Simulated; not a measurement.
Zinc-blende HgTe, treated with revPBE (PAW).

Run with plane-wave cutoff 520 eV, 10×10×10 k mesh, Fermi–Dirac smearing 0.01 eV, scalar-relativistic PAW data made under PBE.

Cell (relaxed at this level):

HgTe is modelled in the cubic space group F-43m (No. 216), the zinc blende structure, Pearson symbol cF8. Conventional cell: a = b = c = 6.7267 Å, α = β = γ = 90.00°. Hg on 4a is surrounded by 4 Te at 2.913 Å (tetrahedral). Te on 4d has 4 Hg at 2.913 Å (tetrahedral). (Neighbours: up to the widest gap in distance over summed covalent radii, below 1.35, at either atom; cation-cation and far metal-metal contacts left out.)
(The calculation used a cell of 2 atoms; values per cell refer to that cell.)

Problem. Estimate the bulk modulus B0 and pressure derivative B′ of the bulk modulus that the calculation returns.

Solution. 
- bulk modulus B0: 29.8 GPa
- pressure derivative B′ of the bulk modulus: 5.3

The run finds no gap.

Measured, for comparison: bulk modulus 42.3 GPa (temperature not stated, not corrected to a static lattice; as tabulated in Toher et al. (2017), arXiv:1611.05714). Computed (rounded) less measured: bulk modulus -30 %.

Note: the cell is over a tenth larger in volume than the published one, an overestimate by the level itself.

Spin–orbit coupling is not included; it splits the top valence bands but leaves unstrained zinc-blende HgTe without a gap, since symmetry keeps the bands touching at Γ. It can also shift volumes and moduli.

Cost on a shared machine: very roughly 70 core-seconds.
